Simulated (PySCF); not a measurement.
PySCF input (M06-2X/def2-TZVPD):

```python
from pyscf import gto, scf, dft

mol = gto.M(
    atom='''
    O     0.48055385    1.23179566    0.07123776
    C     0.08562762    0.07027235   -0.02389028
    N     1.00626554   -0.92842649    0.11309204
    C    -1.36042777   -0.31419675   -0.10205132
    H    -1.96283413    0.55313497   -0.36202520
    H    -1.50169577   -1.10859351   -0.83655991
    H    -1.68137161   -0.70252237    0.86657569
    H     1.90641279   -0.63385265   -0.27388722
    ''',
    basis='def2-tzvpd',
    charge=0,
    spin=1,
    verbose=4,
)

mf = dft.UKS(mol, xc='m062x').density_fit(auxbasis='def2-universal-jkfit')
mf.grids.level = 4
mf.conv_tol = 1e-9
mf.max_cycle = 100
mf.max_memory = 1500
mf.kernel()
if not mf.converged:
    mf = mf.newton()
    mf.kernel(mf.make_rdm1())
for _ in range(2):
    mo, _, stable, _ = mf.stability(return_status=True)
    if stable:
        break
    mf.kernel(mf.make_rdm1(mo, mf.mo_occ))
mf.analyze()
```

Output:

```
PySCF version 2.14.0

[INPUT] verbose = 4
[INPUT] num. atoms = 8
[INPUT] num. electrons = 31
[INPUT] charge = 0
[INPUT] spin (= nelec alpha-beta = 2S) = 1
[INPUT] symmetry False subgroup None
[INPUT] Mole.unit = angstrom
[INPUT] Symbol           X                Y                Z      unit          X                Y                Z       unit  Magmom
[INPUT]  1 O      0.480553850000   1.231795660000   0.071237760000 AA    0.908115164605   2.327756438828   0.134619856127 Bohr   0.0
[INPUT]  2 C      0.085627620000   0.070272350000  -0.023890280000 AA    0.161812750498   0.132795495630  -0.045146086239 Bohr   0.0
[INPUT]  3 N      1.006265540000  -0.928426490000   0.113092040000 AA    1.901566279188  -1.754471792891   0.213712982468 Bohr   0.0
[INPUT]  4 C     -1.360427770000  -0.314196750000  -0.102051320000 AA   -2.570835897553  -0.593745806728  -0.192849045450 Bohr   0.0
[INPUT]  5 H     -1.962834130000   0.553134970000  -0.362025200000 AA   -3.709218933649   1.045273603220  -0.684128478191 Bohr   0.0
[INPUT]  6 H     -1.501695770000  -1.108593510000  -0.836559910000 AA   -2.837793727718  -2.094938117370  -1.580869116691 Bohr   0.0
[INPUT]  7 H     -1.681371610000  -0.702522370000   0.866575690000 AA   -3.177331856519  -1.327574875680   1.637590720306 Bohr   0.0
[INPUT]  8 H      1.906412790000  -0.633852650000  -0.273887220000 AA    3.602598053468  -1.197807911830  -0.517571834818 Bohr   0.0

nuclear repulsion = 113.24659128146
number of shells = 73
number of NR pGTOs = 255
number of NR cGTOs = 187
basis = def2-tzvpd
ecp = {}

******** <class 'pyscf.df.df_jk.DFUKS'> ********
method = DFUKS
initial guess = minao
damping factor = 0
level_shift factor = 0
DIIS = <class 'pyscf.scf.diis.CDIIS'>
diis_start_cycle = 1
diis_space = 8
diis_damp = 0
SCF conv_tol = 1e-09
SCF conv_tol_grad = None
SCF max_cycles = 100
direct_scf = False
number electrons alpha = 16  beta = 15
XC library pyscf.dft.libxc version 7.1.2
    S. Lehtola, C. Steigemann, M. J. T. Oliveira, and M. A. L. Marques,  SoftwareX 7, 1–5 (2018)
XC functionals = m062x
    Y. Zhao and D. G. Truhlar,  Theor. Chem. Acc. 120, 215 (2008)
    Y. Zhao and D. G. Truhlar,  Theor. Chem. Acc. 120, 215 (2008)
radial grids:
    Treutler-Ahlrichs [JCP 102, 346 (1995); DOI:10.1063/1.469408] (M4) radial grids

becke partition: Becke, JCP 88, 2547 (1988); DOI:10.1063/1.454033
pruning grids: <function nwchem_prune>
grids dens level: 4
symmetrized grids: False
atomic radii adjust function: <function treutler_atomic_radii_adjust>
small_rho_cutoff = 0
Set gradient conv threshold to 3.16228e-05
tot grids = 176184
******** <class 'pyscf.df.df.DF'> ********
auxbasis = def2-universal-jkfit
init E= -208.981155172526
  alpha nocc = 16  HOMO = -0.281706680825977  LUMO = -0.0240231573138097
[...]
  beta  nocc = 15  HOMO = -0.34505096683074  LUMO = -0.110733228561326
  HOMO = -0.345050966831  LUMO = -0.110733228561  gap/eV = 6.37611
Extra cycle  E= -208.521407016008  delta_E= -1.95e-10  |g|= 9.31e-06  |ddm|= 2.57e-05
converged SCF energy = -208.521407016008  <S^2> = 0.76814244  2S+1 = 2.0180609
uhf_internal: lowest eigs of H = [0.07485199 0.16196359 0.29105134]
<class 'pyscf.df.df_jk.DFUKS'> wavefunction is stable in the internal stability analysis
**** SCF Summaries ****
Total Energy =                        -208.521407016007828
Nuclear Repulsion Energy =             113.246591281460411
One-electron Energy =                 -506.713578694662260
Two-electron Energy =                  184.945580397194050
Two-electron Coulomb Energy =          212.646669676903144
DFT Exchange-Correlation Energy =      -27.701089279709098
HOMO-LUMO gap [eV] =                     6.376110427382361
**** MO energy ****
                             alpha | beta                alpha | beta
MO #1   energy= -19.641488524822   | -19.6364075702969  occ= 1 | 1
MO #2   energy= -14.8014274178789  | -14.7922053075008  occ= 1 | 1
MO #3   energy= -10.663095904496   | -10.6641599246718  occ= 1 | 1
MO #4   energy= -10.5542855242792  | -10.5542559530006  occ= 1 | 1
MO #5   energy= -1.19860494641116  | -1.18299424290431  occ= 1 | 1
MO #6   energy= -1.01837834064538  | -0.973871650550336 occ= 1 | 1
MO #7   energy= -0.853690508539831 | -0.84987983681733  occ= 1 | 1
MO #8   energy= -0.664907005367397 | -0.652587462173251 occ= 1 | 1
MO #9   energy= -0.578921024156045 | -0.569835995651665 occ= 1 | 1
MO #10  energy= -0.556934432549293 | -0.536992193459016 occ= 1 | 1
MO #11  energy= -0.542377090159976 | -0.527716529947594 occ= 1 | 1
MO #12  energy= -0.483173684243116 | -0.479703335305359 occ= 1 | 1
MO #13  energy= -0.465029038131533 | -0.449724270934407 occ= 1 | 1
MO #14  energy= -0.429658311717844 | -0.389301098935281 occ= 1 | 1
MO #15  energy= -0.385827595313618 | -0.34505096683074  occ= 1 | 1
MO #16  energy= -0.361483269538649 | -0.110733228561326 occ= 1 | 0
MO #17  energy= 0.0133423286946871 | 0.0122913715658903 occ= 0 | 0
MO #18  energy= 0.0238117363465554 | 0.0339834005191697 occ= 0 | 0
MO #19  energy= 0.0396946413930557 | 0.0399840071267498 occ= 0 | 0
MO #20  energy= 0.062982318459239  | 0.0635214106140049 occ= 0 | 0
MO #21  energy= 0.0704102618033818 | 0.0749588869039814 occ= 0 | 0
MO #22  energy= 0.0829097600025495 | 0.0814631521382685 occ= 0 | 0
MO #23  energy= 0.0894250669043185 | 0.0891364404850934 occ= 0 | 0
MO #24  energy= 0.103065135377578  | 0.104182280278792  occ= 0 | 0
MO #25  energy= 0.112993517422293  | 0.11306920218354   occ= 0 | 0
MO #26  energy= 0.137600772494361  | 0.138809521465503  occ= 0 | 0
MO #27  energy= 0.149319449086456  | 0.150611573418199  occ= 0 | 0
MO #28  energy= 0.165258356082142  | 0.16336666706133   occ= 0 | 0
MO #29  energy= 0.172198644515677  | 0.171845787516691  occ= 0 | 0
MO #30  energy= 0.187588729929687  | 0.186559975128465  occ= 0 | 0
MO #31  energy= 0.205292538961991  | 0.205242109326018  occ= 0 | 0
MO #32  energy= 0.217867527500031  | 0.213904244374207  occ= 0 | 0
MO #33  energy= 0.231961991332126  | 0.231947384867008  occ= 0 | 0
MO #34  energy= 0.23559211104003   | 0.234862207613081  occ= 0 | 0
MO #35  energy= 0.260065396066859  | 0.261946122321709  occ= 0 | 0
MO #36  energy= 0.270390494207911  | 0.269182630704541  occ= 0 | 0
MO #37  energy= 0.279167108494991  | 0.278742256037234  occ= 0 | 0
MO #38  energy= 0.28754625306842   | 0.286355943299875  occ= 0 | 0
MO #39  energy= 0.290429670258917  | 0.287935916176762  occ= 0 | 0
MO #40  energy= 0.300960805941827  | 0.301319665411739  occ= 0 | 0
MO #41  energy= 0.306669158396862  | 0.305072183792398  occ= 0 | 0
MO #42  energy= 0.315082743615711  | 0.313145687912785  occ= 0 | 0
MO #43  energy= 0.325801299431571  | 0.319259799043393  occ= 0 | 0
MO #44  energy= 0.328796942298543  | 0.328671472924733  occ= 0 | 0
MO #45  energy= 0.352670952592081  | 0.351690522355348  occ= 0 | 0
MO #46  energy= 0.378726390580092  | 0.376046081318389  occ= 0 | 0
MO #47  energy= 0.385808346346192  | 0.38418341674865   occ= 0 | 0
MO #48  energy= 0.391854896156407  | 0.391226513528562  occ= 0 | 0
MO #49  energy= 0.402068724208138  | 0.402018729924805  occ= 0 | 0
MO #50  energy= 0.412548327039883  | 0.412654533221627  occ= 0 | 0
MO #51  energy= 0.418453088910649  | 0.413957746972184  occ= 0 | 0
MO #52  energy= 0.420381495170847  | 0.421715276774898  occ= 0 | 0
MO #53  energy= 0.427511659180477  | 0.425955285661995  occ= 0 | 0
MO #54  energy= 0.439702383655564  | 0.438824645397976  occ= 0 | 0
MO #55  energy= 0.460254239987936  | 0.460258896189373  occ= 0 | 0
MO #56  energy= 0.510499725520485  | 0.510902392042747  occ= 0 | 0
MO #57  energy= 0.513268217554769  | 0.511389770553598  occ= 0 | 0
MO #58  energy= 0.526645805207296  | 0.522777738452794  occ= 0 | 0
MO #59  energy= 0.534534362325015  | 0.535890116329505  occ= 0 | 0
MO #60  energy= 0.543601115847816  | 0.540849433779978  occ= 0 | 0
MO #61  energy= 0.562503189759149  | 0.562967493984929  occ= 0 | 0
MO #62  energy= 0.576605913707933  | 0.576269989497632  occ= 0 | 0
MO #63  energy= 0.593432020496803  | 0.590421626442784  occ= 0 | 0
MO #64  energy= 0.602553753781929  | 0.602478898137444  occ= 0 | 0
MO #65  energy= 0.61023167420227   | 0.610057725030874  occ= 0 | 0
MO #66  energy= 0.627723494959347  | 0.626928948039004  occ= 0 | 0
MO #67  energy= 0.650134439263155  | 0.647434525422941  occ= 0 | 0
MO #68  energy= 0.674618816365392  | 0.674645458558462  occ= 0 | 0
MO #69  energy= 0.69570336164893   | 0.695159270351545  occ= 0 | 0
MO #70  energy= 0.702070941431088  | 0.704142624221249  occ= 0 | 0
MO #71  energy= 0.72402754869052   | 0.722988828314561  occ= 0 | 0
MO #72  energy= 0.726545974454919  | 0.728680388131052  occ= 0 | 0
MO #73  energy= 0.737421023048505  | 0.738658232656691  occ= 0 | 0
MO #74  energy= 0.755334679330911  | 0.75638261996253   occ= 0 | 0
MO #75  energy= 0.782848053425908  | 0.784306377607956  occ= 0 | 0
MO #76  energy= 0.795054820309536  | 0.800996769460035  occ= 0 | 0
MO #77  energy= 0.830067911524946  | 0.830412033526247  occ= 0 | 0
MO #78  energy= 0.857320603804375  | 0.85409519266349   occ= 0 | 0
MO #79  energy= 0.892579644040326  | 0.891408380876562  occ= 0 | 0
MO #80  energy= 0.907958841651189  | 0.904807797545807  occ= 0 | 0
MO #81  energy= 0.934464577765909  | 0.934612789345794  occ= 0 | 0
MO #82  energy= 0.951258182464915  | 0.950116957823855  occ= 0 | 0
MO #83  energy= 0.979083125960127  | 0.98012096202341   occ= 0 | 0
MO #84  energy= 1.03585039889081   | 1.03310307403179   occ= 0 | 0
MO #85  energy= 1.0794965341899    | 1.08282736736765   occ= 0 | 0
MO #86  energy= 1.13183346224322   | 1.13463166166966   occ= 0 | 0
MO #87  energy= 1.1536823416259    | 1.156208345667     occ= 0 | 0
MO #88  energy= 1.18650590167996   | 1.18772529771851   occ= 0 | 0
MO #89  energy= 1.23788862241331   | 1.24068073337348   occ= 0 | 0
MO #90  energy= 1.24986106068571   | 1.25187685571154   occ= 0 | 0
MO #91  energy= 1.29800778768111   | 1.30354583146412   occ= 0 | 0
MO #92  energy= 1.3617131283085    | 1.36843157645594   occ= 0 | 0
MO #93  energy= 1.3831645311703    | 1.38685632669173   occ= 0 | 0
MO #94  energy= 1.48402898868104   | 1.49511910402036   occ= 0 | 0
MO #95  energy= 1.51874418005537   | 1.5242814202768    occ= 0 | 0
MO #96  energy= 1.58126434893034   | 1.58714720172251   occ= 0 | 0
MO #97  energy= 1.63918816655027   | 1.63960391369226   occ= 0 | 0
MO #98  energy= 1.66227029682024   | 1.66741182915407   occ= 0 | 0
MO #99  energy= 1.72451819515757   | 1.72219578928969   occ= 0 | 0
MO #100 energy= 1.75533110761718   | 1.75244468511267   occ= 0 | 0
MO #101 energy= 1.7700527800673    | 1.77228753386918   occ= 0 | 0
MO #102 energy= 1.81277951414533   | 1.81373502278716   occ= 0 | 0
MO #103 energy= 1.82336440904407   | 1.82441606003269   occ= 0 | 0
MO #104 energy= 1.83489253482093   | 1.8382089155699    occ= 0 | 0
```
